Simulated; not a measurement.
**C₂H₅NS: a spread of methods and bases**

How do the results and run time of C₂H₅NS respond when the settings are drawn wide?

Computed with an electronic-structure code, Gaussian basis. Level: the settings change from run to run.

### 1 The molecule

The structure was relaxed beforehand with PBE0-D4 in a triple-zeta def2 set.

SMILES `C/N=C/S`, 9 atoms, charge 0, spin multiplicity 1.

Atoms are counted from 1 here; the program's logs count them from 0.

Bond lengths: C1–N2 1.438 Å, C1–H5 1.100 Å, C1–H6 1.093 Å, C1–H7 1.093 Å, N2–C3 1.255 Å, C3–S4 1.754 Å, C3–H8 1.099 Å, S4–H9 1.341 Å. Angles: N2–C1–H5 113.6°, N2–C1–H6 109.3°, N2–C1–H7 109.3°, H5–C1–H6 108.8°, H5–C1–H7 108.8°, H6–C1–H7 106.9°, C1–N2–C3 118.0°, N2–C3–S4 120.4°, N2–C3–H8 124.1°, S4–C3–H8 115.5°, C3–S4–H9 95.5°.

### 2 wB97/cc-pVTZ

This run has unrestricted orbitals, high accuracy.

in.yaml reads:

```yaml
crystal:
  periodic: [false, false, false]
  atoms:
    - {symbol: C, position_ang: [-0.059185, 1.460333, 0.196119]}
    - {symbol: N, position_ang: [0.415399, 0.174874, 0.632766]}
    - {symbol: C, position_ang: [0.096250, -0.832291, -0.043687]}
    - {symbol: S, position_ang: [0.641127, -2.429935, 0.432607]}
    - {symbol: H, position_ang: [-0.672164, 1.417123, -0.716073]}
    - {symbol: H, position_ang: [-0.648895, 1.917841, 0.995157]}
    - {symbol: H, position_ang: [0.795259, 2.118152, 0.015200]}
    - {symbol: H, position_ang: [-0.523672, -0.794985, -0.949792]}
    - {symbol: H, position_ang: [0.044381, -3.077512, -0.579397]}
basis:
  gaussian: {orbitals: cc-pVTZ}
magnetization: {spin_polarized: true, initial_magnetization: 0}
hamiltonian: {xc: {name: wB97}}
accuracy: high
output: {forces: true}
```

Command:

```console
$ dft run in.yaml --threads 2 --pin off --events-out ev --progress --plain --max-ram 4352MiB
```

The program printed, cut to the lines that bear on the results:

```text
Functional definition: wB97
  name "wB97"
  cite "Chai & Head-Gordon, J. Chem. Phys. 128, 084106 (2008) doi:10.1063/1.2834918"
  cite "Becke, J. Chem. Phys. 107, 8554 (1997) doi:10.1063/1.475007"
[...]
  # The coefficients of nought are those of the uniform gas.
[...]
      + integral(e_c_pw_opposite_spin*poly(b97_u_opposite, 1, cos1, cos2, cos3, cos4))
3492 factors; integrals over basis functions are off by at most 4.7e-9 eV
640 factors; integrals over basis functions are off by at most 1.9e-9 eV
[...]
mean field -14481.03223844 eV, -532.1681191664 hartree, gradient 4.2e-8 eV, S^2 0.000000; 0 other end points of the search recorded, 0 dependent functions left out
[...]
reference -14481.03223746 eV, -532.1681191305 hartree; 20, 20 occupied and 174, 174 virtual orbitals, 3492 factors
Total energy: -14481.03223746 eV, -532.1681191305 hartree
Atom 0 at    -0.059185     1.460333     0.196119 Å, force    -0.101802     0.329209    -0.082512 eV/Å
Atom 1 at     0.415399     0.174874     0.632766 Å, force     0.110734    -0.231268     0.115619 eV/Å
Atom 2 at     0.096250    -0.832291    -0.043687 Å, force    -0.060882     0.068631    -0.075573 eV/Å
Atom 3 at     0.641127    -2.429935     0.432607 Å, force    -0.028424    -0.190227    -0.080765 eV/Å
Atom 4 at    -0.672164     1.417123    -0.716073 Å, force     0.010765    -0.009030     0.014053 eV/Å
Atom 5 at    -0.648895     1.917841     0.995157 Å, force     0.013197    -0.022359    -0.030449 eV/Å
Atom 6 at     0.795259     2.118152     0.015200 Å, force    -0.028289    -0.028152    -0.002171 eV/Å
Atom 7 at    -0.523672    -0.794985    -0.949792 Å, force     0.016036     0.042170     0.032196 eV/Å
Atom 8 at     0.044381    -3.077512    -0.579397 Å, force     0.068664     0.041025     0.109602 eV/Å
Dipole moment:    -0.302328     0.044558    -0.436523 e Å
```

Run time: 65 s. Hardware: 2 threads of Arm Neoverse V1, shared host; peak memory 1.5 GiB.

Largest force 0.354 eV/Å, dipole 2.56 D, ⟨S²⟩ 0.000.

### 3 MP2/6-31G

Set apart from the defaults: charge +1, multiplicity 2, atoms shaken by 0.03 Å, correlated electrons set to all.

in.yaml reads:

```yaml
crystal:
  periodic: [false, false, false]
  atoms:
    - {symbol: C, position_ang: [-0.062373, 1.454612, 0.230337]}
    - {symbol: N, position_ang: [0.438333, 0.218192, 0.652291]}
    - {symbol: C, position_ang: [0.095293, -0.836434, -0.058238]}
    - {symbol: S, position_ang: [0.674859, -2.345669, 0.474218]}
    - {symbol: H, position_ang: [-0.680049, 1.409884, -0.731604]}
    - {symbol: H, position_ang: [-0.667240, 1.919757, 1.031424]}
    - {symbol: H, position_ang: [0.796746, 2.139883, 0.011974]}
    - {symbol: H, position_ang: [-0.541082, -0.834725, -0.966815]}
    - {symbol: H, position_ang: [0.071740, -3.061752, -0.618805]}
basis:
  gaussian: {orbitals: 6-31G}
total_charge: 1
magnetization: {spin_polarized: true, initial_magnetization: 1}
hamiltonian: {xc: {name: HF}}
correlation: {method: mp2, electrons: all}
```

Same command.

The program printed:

```text
Functional definition: HF
  name "HF"
  cite "Fock, Z. Phys. 61, 126 (1930) doi:10.1007/BF01340294"
  parent pbe
  exchange = exact_x
  correlation = 0
686 factors; integrals over basis functions are off by at most 3.0e-4 eV
mean field evaluation 1: about -14421.1802 eV, gradient 2.7e1 eV
mean field evaluation 2: about -14421.1857 eV, gradient 2.7e1 eV
mean field evaluation 4: about -14425.7893 eV, gradient 3.0e0 eV
mean field evaluation 8: about -14426.0852 eV, gradient 4.8e-1 eV
mean field evaluation 16: about -14425.2181 eV, gradient 4.8e0 eV
mean field evaluation 32: about -14419.3053 eV, gradient 1.1e1 eV
mean field -14426.09771450 eV, -530.1493126475 hartree, gradient 2.4e-6 eV, S^2 0.964096; 7 other end points of the search recorded, 0 dependent functions left out
reference -14426.09771450 eV, -530.1493126475 hartree; 20, 19 occupied and 30, 31 virtual orbitals, 686 factors
second order -8.88503508 eV of doubles, -0.00000000 eV of singles
Total energy: -14434.98274957 eV, -530.4758316641 hartree
```

Wall time 1.1 s (2 threads of Arm Neoverse V1, shared host); peak memory 0.41 GiB.

⟨S²⟩ 0.964. The spin excess of 0.21 shows a contaminated determinant.

### 4 wB97X/STO-3G

in.yaml reads:

```yaml
crystal:
  periodic: [false, false, false]
  atoms:
    - {symbol: C, position_ang: [-0.059185, 1.460333, 0.196119]}
    - {symbol: N, position_ang: [0.415399, 0.174874, 0.632766]}
    - {symbol: C, position_ang: [0.096250, -0.832291, -0.043687]}
    - {symbol: S, position_ang: [0.641127, -2.429935, 0.432607]}
    - {symbol: H, position_ang: [-0.672164, 1.417123, -0.716073]}
    - {symbol: H, position_ang: [-0.648895, 1.917841, 0.995157]}
    - {symbol: H, position_ang: [0.795259, 2.118152, 0.015200]}
    - {symbol: H, position_ang: [-0.523672, -0.794985, -0.949792]}
    - {symbol: H, position_ang: [0.044381, -3.077512, -0.579397]}
basis:
  gaussian: {orbitals: STO-3G}
hamiltonian: {xc: {name: wB97X}}
output: {forces: true}
```

The command is unchanged.

The program printed, cut to the lines that bear on the results:

```text
Functional definition: wB97X
  name "wB97X"
  cite "Chai & Head-Gordon, J. Chem. Phys. 128, 084106 (2008) doi:10.1063/1.2834918"
  cite "Becke, J. Chem. Phys. 107, 8554 (1997) doi:10.1063/1.475007"
[...]
  # The coefficients of nought are those of the uniform gas.
[...]
      + exact_x_lr(omega)
[...]
      + integral(e_c_pw_opposite_spin*poly(b97_u_opposite, 1, cos1, cos2, cos3, cos4))
374 factors; integrals over basis functions are off by at most 4.0e-5 eV
149 factors; integrals over basis functions are off by at most 2.0e-6 eV
[...]
mean field -14313.89090097 eV, -526.0257883070 hartree, gradient 1.8e-5 eV, S^2 0.000000; 0 other end points of the search recorded, 0 dependent functions left out
[...]
reference -14313.89088342 eV, -526.0257876619 hartree; 20, 20 occupied and 9, 9 virtual orbitals, 374 factors
Total energy: -14313.89088342 eV, -526.0257876619 hartree
Atom 0 at    -0.059185     1.460333     0.196119 Å, force    -0.809196     1.599743    -0.865287 eV/Å
Atom 1 at     0.415399     0.174874     0.632766 Å, force     1.898306     0.756020     2.952511 eV/Å
Atom 2 at     0.096250    -0.832291    -0.043687 Å, force    -0.933061    -2.398137    -1.865780 eV/Å
Atom 3 at     0.641127    -2.429935     0.432607 Å, force     0.419260    -0.450456     0.525864 eV/Å
Atom 4 at    -0.672164     1.417123    -0.716073 Å, force    -0.166876     0.103307    -0.224764 eV/Å
Atom 5 at    -0.648895     1.917841     0.995157 Å, force    -0.258916     0.163409     0.288964 eV/Å
Atom 6 at     0.795259     2.118152     0.015200 Å, force     0.325539     0.244427    -0.107488 eV/Å
Atom 7 at    -0.523672    -0.794985    -0.949792 Å, force    -0.269905     0.012932    -0.395263 eV/Å
Atom 8 at     0.044381    -3.077512    -0.579397 Å, force    -0.205151    -0.031245    -0.308757 eV/Å
Dipole moment:    -0.272008    -0.034001    -0.407900 e Å
```

Run time: 1.8 s. Hardware: 2 threads of Arm Neoverse V1, shared host; peak memory 0.41 GiB.

Largest force 3.591 eV/Å, dipole 2.36 D.

### 5 PBE/def2-mTZVPP

This run has D3(BJ) dispersion.

in.yaml, as its differences from that of step 4:

```diff
@@ -13,4 +13,3 @@
 basis:
-  gaussian: {orbitals: STO-3G}
-hamiltonian: {xc: {name: wB97X}}
-output: {forces: true}
+  gaussian: {orbitals: def2-mTZVPP}
+hamiltonian: {xc: {name: PBE}, dispersion: d3bj}
```

Same command.

The program printed:

```text
Functional definition: PBE
  name "PBE"
  cite "Perdew, Burke & Ernzerhof, Phys. Rev. Lett. 77, 3865 (1996) doi:10.1103/PhysRevLett.77.3865"
  parent pbe
  parameter kappa = 0.804
  parameter beta = 0.06672455060314922
  exchange = pbe_x(kappa = kappa, mu = beta*pi^2/3)
  correlation = pbe_c(beta = beta)
1060 factors; their error is unknown
mean field evaluation 1: about -14458.0197 eV, gradient 7.8e1 eV
mean field evaluation 2: about -14325.1465 eV, gradient 2.0e2 eV
mean field evaluation 4: about -14469.3510 eV, gradient 3.8e1 eV
mean field evaluation 8: about -14472.3277 eV, gradient 1.8e-1 eV
mean field evaluation 16: about -14472.2987 eV, gradient 9.7e-5 eV
mean field -14472.29868615 eV, -531.8471670395 hartree, gradient 2.8e-5 eV, S^2 0.000000; 0 other end points of the search recorded, 0 dependent functions left out
reference -14472.29871787 eV, -531.8471682053 hartree; 20, 20 occupied and 94, 94 virtual orbitals, 1060 factors
Total energy: -14472.46794503 eV, -531.8533871886 hartree
```

Wall time 1.4 s (2 threads of Arm Neoverse V1, shared host); peak memory 0.41 GiB.

### 6 rPW86-PBE/cc-pVTZ

Set apart from the defaults: atoms shaken by 0.15 Å, relativity set to none.

in.yaml reads:

```yaml
crystal:
  periodic: [false, false, false]
  atoms:
    - {symbol: C, position_ang: [0.020539, 1.284644, 0.031718]}
    - {symbol: N, position_ang: [0.373740, -0.069562, 0.738120]}
    - {symbol: C, position_ang: [0.204914, -0.728396, 0.037864]}
    - {symbol: S, position_ang: [0.541225, -2.402665, 0.476986]}
    - {symbol: H, position_ang: [-0.510195, 1.509600, -0.825341]}
    - {symbol: H, position_ang: [-0.527440, 1.853909, 0.953153]}
    - {symbol: H, position_ang: [0.820849, 2.223336, 0.039979]}
    - {symbol: H, position_ang: [-0.727434, -1.069253, -0.983142]}
    - {symbol: H, position_ang: [0.136896, -3.045760, -0.191027]}
basis:
  gaussian: {orbitals: cc-pVTZ}
hamiltonian: {xc: {name: rPW86-PBE}, pseudopotentials: {relativity: none}}
```

The command is unchanged.

The program printed:

```text
Functional definition: rPW86-PBE
  name "rPW86-PBE"
  cite "Murray, Lee & Langreth, J. Chem. Theory Comput. 5, 2754 (2009) doi:10.1021/ct900365q"
  cite "Perdew, Burke & Ernzerhof, Phys. Rev. Lett. 77, 3865 (1996) doi:10.1103/PhysRevLett.77.3865"
  parent pbe
  exchange = rpw86_x
  correlation = pbe_c
1071 factors; their error is unknown
mean field evaluation 1: about -14473.6531 eV, gradient 8.5e1 eV
mean field evaluation 2: about -14419.0465 eV, gradient 1.6e2 eV
mean field evaluation 4: about -14487.3818 eV, gradient 2.2e1 eV
mean field evaluation 8: about -14488.3998 eV, gradient 1.3e-1 eV
mean field evaluation 16: about -14488.3679 eV, gradient 2.5e-4 eV
mean field -14488.36785756 eV, -532.4376981969 hartree, gradient 3.5e-5 eV, S^2 0.000000; 0 other end points of the search recorded, 0 dependent functions left out
reference -14488.36795962 eV, -532.4377019474 hartree; 20, 20 occupied and 174, 174 virtual orbitals, 1071 factors
Total energy: -14488.36795962 eV, -532.4377019474 hartree
```

It took 6 s on 2 threads of Arm Neoverse V1, shared host; peak memory 0.41 GiB.

(Continued in part 2 of 2.)
